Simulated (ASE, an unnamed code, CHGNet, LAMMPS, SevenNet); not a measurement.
# Ladder of methods for the lattice parameter c of corundum (α-Al2O3)

Reference value: 12.991 Å (measured, temperature not stated, not corrected to a static lattice; as tabulated in Lallet et al. (2009), arXiv:0801.3594).

```
level (code)                                   value (Å)
--------------------------------------------  ----------
ionic model grimes1999 (shell model, LAMMPS)      12.727
EMT (set for H, C, N, O) (ASE)                    14.592
CHGNet-r²SCAN                                     12.979
SevenNet-l3i5                                     13.121
LDA (unnamed code)                                  (withheld)
PBE (unnamed code)                                      13.123
PBEsol (unnamed code)                               (withheld)
PBE-D3(BJ) (unnamed code)                               13.037
PBE-D4 (unnamed code)                                   13.032
rVV10 (unnamed code)                                (withheld)
r²SCAN (unnamed code)                                   12.995
HSE06 (unnamed code)                                    12.979
```

Task: Complete the blanks.

Result: 
- LDA (unnamed code), value (Å): 12.891
- PBEsol (unnamed code), value (Å): 13.014
- rVV10 (unnamed code), value (Å): 13.138

Differences against the reference: ionic model grimes1999 -2.03 %, EMT (set for H, C, N, O) +12.3 %, CHGNet-r²SCAN -0.09 %, SevenNet-l3i5 +1.00 %, LDA -0.77 %, PBE +1.02 %, PBEsol +0.18 %, PBE-D3(BJ) +0.35 %, PBE-D4 +0.32 %, rVV10 +1.13 %, r²SCAN +0.03 %, HSE06 -0.09 %.

Leaving aside ionic model grimes1999 (such potentials are often fitted to it), EMT (set for H, C, N, O) (doubt noted below): The reference's temperature isn't stated, so close values are not ranked against it.

The reference isn't brought to a static lattice, while the calculations are for one, so the differences are not the levels' errors alone.  EMT (set for H, C, N, O): the cell moved over 20 % in volume from its start. EMT (set for H, C, N, O): the source marks these parameters as not for serious use. Cutoffs and k meshes differ between the levels. The unnamed code's density-functional and Hartree–Fock values are scalar-relativistic unless marked +SOC, with PAW data made under PBE.

Empirical potentials (EMT (set for H, C, N, O), ionic model grimes1999) are fitted to chosen data: where that held the value shown, agreement is built in, and what lay outside the fit can be far off. Machine-learned potentials (CHGNet-r²SCAN, SevenNet-l3i5) are trained on DFT data: a solid inside that data is no test of them.

Differences are worked out from the printed values.
